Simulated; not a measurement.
# The cluster Li₂F (doublet): a spread of methods and bases

Aim: run the cluster Li₂F (doublet) under a spread of inputs, and see what each costs and gives.

The runs use an electronic-structure code, Gaussian basis; the settings change from run to run.

**1. The molecule**

The geometry comes from an earlier relaxation with B3LYP-D4 in a triple-zeta def2 set; it is a stationary point.

3 atoms, charge 0, spin multiplicity 2.

Atoms are counted from 1 here; the program's logs count them from 0.

Bond lengths: Li1–F3 1.667 Å, Li2–F3 1.667 Å. Angles: Li1–F3–Li2 112.0°.

Coordinates:

```xyz
3
FLi2
Li   -1.16928   -0.04819    0.79821
Li    0.94776   -0.52007   -0.91541
F     0.22154    0.56827    0.11720
```

**2. wB97M-V/def2-SVPD**

Options: charge -1, multiplicity 1, relativity set to none, the search for lower states set to full.

Input file in.yaml:

```yaml
crystal:
  periodic: [false, false, false]
  atoms:
    - {symbol: Li, position_ang: [-1.169283, -0.048189, 0.798211]}
    - {symbol: Li, position_ang: [0.947755, -0.520069, -0.915415]}
    - {symbol: F, position_ang: [0.221538, 0.568268, 0.117204]}
basis:
  gaussian: {orbitals: def2-SVPD}
total_charge: -1
hamiltonian: {xc: {name: wB97M-V}, pseudopotentials: {relativity: none}}
scf: {lower_state_search: full}
output: {forces: true}
```

Run with:

```
dft run in.yaml --threads 4 --pin off --events-out ev --progress --plain --max-ram 3916MiB
```

The program printed, cut to the lines that bear on the results:

```text
Functional definition: wB97M-V
  name "wB97M-V"
  cite "Mardirossian & Head-Gordon, J. Chem. Phys. 144, 214110 (2016) doi:10.1063/1.4952647"
  cite "Becke, J. Chem. Phys. 107, 8554 (1997) doi:10.1063/1.475007"
  cite "Vydrov & Van Voorhis, J. Chem. Phys. 133, 244103 (2010) doi:10.1063/1.3521275"
  # Of w^i u^j: cxij and so on, Table III.
[...]
  gx(w, u) = 1 - cx + cx01*u + cx10*w
  gss(w, u) = css00 + css04*u^4 + css10*w + css20*w^2 + css43*w^4*u^3
  gos(w, u) = cos00 + cos10*w + (cos20 + cos21*u)*w^2 + (cos60 + cos61*u)*w^6
[...]
      + integral(e_c_pw_mod_opposite_spin*gos(b97_w_opposite, b97_u_opposite)) + vv10(b, c)
555 factors; integrals over basis functions are off by at most 1.7e-4 eV
216 factors; integrals over basis functions are off by at most 1.7e-5 eV
[...]
mean field -3125.24143296 eV, -114.8505042966 hartree, gradient 6.1e-5 eV, S^2 0.000000; 0 other end points of the search recorded, 0 dependent functions left out
[...]
reference -3125.24146646 eV, -114.8505055277 hartree; 8, 8 occupied and 39, 39 virtual orbitals, 555 factors
Total energy: -3125.24146646 eV, -114.8505055277 hartree
Atom 0 at    -1.169283    -0.048189     0.798211 Å, force    -0.158556    -0.103343     0.061762 eV/Å
Atom 1 at     0.947755    -0.520069    -0.915415 Å, force     0.059071    -0.151851    -0.114395 eV/Å
Atom 2 at     0.221538     0.568268     0.117204 Å, force     0.099486     0.255194     0.052634 eV/Å
Dipole moment:     0.330157     0.846896     0.174672 e Å
```

Wall time 1 s (4 threads of Arm Neoverse V2, shared host).

Largest force 0.279 eV/Å.

**3. r2SCAN/def2-mTZVPP**

This run has charge +1, multiplicity 1, atoms shaken by 0.15 Å, a point charge of -1.00 e beside it, the search for lower states set to full.

Input file in.yaml:

```yaml
crystal:
  periodic: [false, false, false]
  atoms:
    - {symbol: Li, position_ang: [-1.023894, 0.147111, 0.940034]}
    - {symbol: Li, position_ang: [0.920448, -0.783219, -0.987750]}
    - {symbol: F, position_ang: [0.156475, 0.537659, 0.154424]}
basis:
  gaussian: {orbitals: def2-mTZVPP, point_charges: [{charge: -1.00, position_ang: [4.199, 0.572, 0.249]}]}
total_charge: 1
hamiltonian: {xc: {name: r2SCAN}}
scf: {lower_state_search: full}
output: {forces: true}
```

Same command.

The program printed, cut to the lines that bear on the results:

```text
Functional definition: r2SCAN
  name "r2SCAN"
  cite "Furness, Kaplan, Ning, Perdew & Sun, J. Phys. Chem. Lett. 11, 8208 (2020) doi:10.1021/acs.jpclett.0c02405"
  cite "Furness, Kaplan, Ning, Perdew & Sun, J. Phys. Chem. Lett. 11, 9248 (2020) doi:10.1021/acs.jpclett.0c03077"
  parent r2scan
[...]
418 factors; their error is unknown
[...]
mean field -3126.36109568 eV, -114.8916511425 hartree, gradient 6.3e-5 eV, S^2 0.000000; 0 other end points of the search recorded, 0 dependent functions left out
[...]
reference -3126.36110942 eV, -114.8916516476 hartree; 7, 7 occupied and 39, 39 virtual orbitals, 418 factors
Total energy: -3126.36110942 eV, -114.8916516476 hartree
Atom 0 at    -1.023894     0.147111     0.940034 Å, force    -2.284981    -0.289655     1.930682 eV/Å
Atom 1 at     0.920448    -0.783219    -0.987750 Å, force     0.748700     1.280910     0.728172 eV/Å
Atom 2 at     0.156475     0.537659     0.154424 Å, force     2.131242    -0.635670    -2.415465 eV/Å
Dipole moment:    -0.167586    -1.137979    -0.275088 e Å
```

It took 0.6 s on 4 threads of Arm Neoverse V2, shared host.

Largest force 3.283 eV/Å.

**4. r2SCAN/cc-pVDZ**

Set apart from the defaults: the search for lower states set to off.

Input file in.yaml:

```yaml
crystal:
  periodic: [false, false, false]
  atoms:
    - {symbol: Li, position_ang: [-1.169283, -0.048189, 0.798211]}
    - {symbol: Li, position_ang: [0.947755, -0.520069, -0.915415]}
    - {symbol: F, position_ang: [0.221538, 0.568268, 0.117204]}
basis:
  gaussian: {orbitals: cc-pVDZ}
magnetization: {spin_polarized: true, initial_magnetization: 1}
hamiltonian: {xc: {name: r2SCAN}}
scf: {lower_state_search: off}
output: {forces: true}
```

Same command.

The program printed, cut to the lines that bear on the results:

```text
Functional definition: r2SCAN
  name "r2SCAN"
  cite "Furness, Kaplan, Ning, Perdew & Sun, J. Phys. Chem. Lett. 11, 8208 (2020) doi:10.1021/acs.jpclett.0c02405"
  cite "Furness, Kaplan, Ning, Perdew & Sun, J. Phys. Chem. Lett. 11, 9248 (2020) doi:10.1021/acs.jpclett.0c03077"
  parent r2scan
[...]
386 factors; their error is unknown
[...]
mean field -3127.11168594 eV, -114.9192348258 hartree, gradient 1.9e-6 eV, S^2 0.750356; 0 other end points of the search recorded, 0 dependent functions left out
[...]
reference -3127.11172348 eV, -114.9192362053 hartree; 8, 7 occupied and 34, 35 virtual orbitals, 386 factors
Total energy: -3127.11172348 eV, -114.9192362053 hartree
Atom 0 at    -1.169283    -0.048189     0.798211 Å, force    -0.232739    -0.075540     0.127218 eV/Å
Atom 1 at     0.947755    -0.520069    -0.915415 Å, force     0.141337    -0.158920    -0.175576 eV/Å
Atom 2 at     0.221538     0.568268     0.117204 Å, force     0.091403     0.234460     0.048357 eV/Å
Dipole moment:     0.072628     0.186300     0.038424 e Å
Checks for a lower state left out: stability, starts, cluster_reference, orbital_swaps, neighbouring_geometries, increment
```

Run time: 0.6 s. Hardware: 4 threads of Arm Neoverse V2, shared host.

Largest force 0.276 eV/Å, dipole 0.98 D, ⟨S²⟩ 0.750.

**5. SVWN5/def2-TZVP**

Set apart from the defaults: multiplicity 4, restricted open-shell orbitals, atoms shaken by 0.15 Å, a grid of angular degree 47.

Input file in.yaml:

```yaml
crystal:
  periodic: [false, false, false]
  atoms:
    - {symbol: Li, position_ang: [-0.974077, -0.066617, 0.859234]}
    - {symbol: Li, position_ang: [0.829695, -0.434996, -1.045795]}
    - {symbol: F, position_ang: [0.284659, 0.588414, 0.292288]}
basis:
  gaussian: {orbitals: def2-TZVP, final_grid: {core_spheres: 20, valence_spheres: 16, degree: 47}}
magnetization: {spin_polarized: false, initial_magnetization: 3}
hamiltonian: {xc: {name: SVWN5}}
output: {forces: true}
```

The command is unchanged.

The program printed, cut to the lines that bear on the results:

```text
Functional definition: SVWN5
  name "SVWN5"
  cite "Dirac, Proc. Camb. Phil. Soc. 26, 376 (1930) doi:10.1017/S0305004100016108"
  cite "Slater, Phys. Rev. 81, 385 (1951) doi:10.1103/PhysRev.81.385"
  cite "Vosko, Wilk & Nusair, Can. J. Phys. 58, 1200 (1980) doi:10.1139/p80-159"
[...]
414 factors; their error is unknown
[...]
mean field -3095.10754225 eV, -113.7431042385 hartree, gradient 3.0e-6 eV, S^2 3.750000; 13 other end points of the search recorded, 0 dependent functions left out
[...]
reference -3095.10757295 eV, -113.7431053666 hartree; 9, 6 occupied and 50, 53 virtual orbitals, 414 factors
Total energy: -3095.10757295 eV, -113.7431053666 hartree
Atom 0 at    -0.974077    -0.066617     0.859234 Å, force    -3.706124    -1.708418     1.853347 eV/Å
Atom 1 at     0.829695    -0.434996    -1.045795 Å, force     0.744181    -0.888791    -1.401877 eV/Å
Atom 2 at     0.284659     0.588414     0.292288 Å, force     2.961943     2.597208    -0.451470 eV/Å
Dipole moment:     0.141234     0.351771     0.169005 e Å
```

It took 1.5 s on 4 threads of Arm Neoverse V2, shared host.

Largest force 4.482 eV/Å, dipole 1.99 D.

**6. All runs side by side**

| level | charge | multiplicity | geometry | functions | energy (eV) | time |
| --- | --- | --- | --- | --- | --- | --- |
| wB97M-V/def2-SVPD | -1 | 1 | relaxed | 47 | -3125.241 | 1 s |
| r2SCAN/def2-mTZVPP | 1 | 1 | shaken, point charge | 46 | -3126.361 | 0.6 s |
| r2SCAN/cc-pVDZ | 0 | 2 | relaxed | 42 | -3127.112 | 0.6 s |
| SVWN5/def2-TZVP | 0 | 4 | shaken | 59 | -3095.108 | 1.5 s |

**7. What came out**

| quantity | value |
| --- | --- |
| runs | 4 |
| quickest | r2SCAN/def2-mTZVPP, 0.6 s |
| slowest | SVWN5/def2-TZVP, 1.5 s |

What this shows: The runs differ in state or geometry as well as level, so their energies can't be set against each other. Run time spans a factor of 2, from r2SCAN/def2-mTZVPP to SVWN5/def2-TZVP. The jobs differ in tasks and options as well as level. At the B3LYP-D4/def2-TZVP geometry and in the same state, the sound runs without point charges leave forces up to 0.28 eV/Å (r2SCAN/cc-pVDZ).
